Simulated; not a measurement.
We consider rock-salt RbI, described by r²SCAN+SOC (PAW).

Numerical settings: plane-wave cutoff 560 eV, 8×8×8 k mesh, Fermi–Dirac smearing 0.01 eV, PAW data made under PBE.

Pressure at four volumes; x = ln(V/50.678 Å³). One pressure is withheld.

```tsv
V (Å³/atom)	x	P (GPa)
47.638	-0.0619	0.794
50.678	0.0000	-0.001
52.706	0.0392	-0.391
53.719	0.0583	?
```

Problem. Pass a parabola P(x) through the three rows shown, estimate the bulk modulus and its pressure derivative near zero pressure, and predict the withheld pressure.

Solution. Slopes between the rows: (-0.001 − (0.794))/(0.0000 − (-0.0619)) = -12.84 and (-0.391 − (-0.001))/(0.0392 − (0.0000)) = -9.95 GPa. Their difference over the span 0.1011 is c = 2.89/0.1011 = 28.6 GPa, so P(x) = 0.794 + (-12.84)(x − (-0.0619)) + 28.6 (x − (-0.0619))(x − (0.0000)). At the middle row B = −dP/dx = −[-12.84 + 28.6 × 0.0619] = 11.1 GPa, and B′ = dB/dP = 2c/B = 5.2. At x = 0.0583 the parabola gives -0.549 GPa; the run gives -0.553 GPa. The Birch–Murnaghan fit to the energies at all volumes has B0 = 11.0 GPa and B′ = 5.1.

Measured, for comparison: bulk modulus 13.1 GPa (4 K, zero-point motion not removed; as tabulated in Doll and Stoll (1998), arXiv:cond-mat/9801031). Computed (rounded) less measured: bulk modulus -16 %.
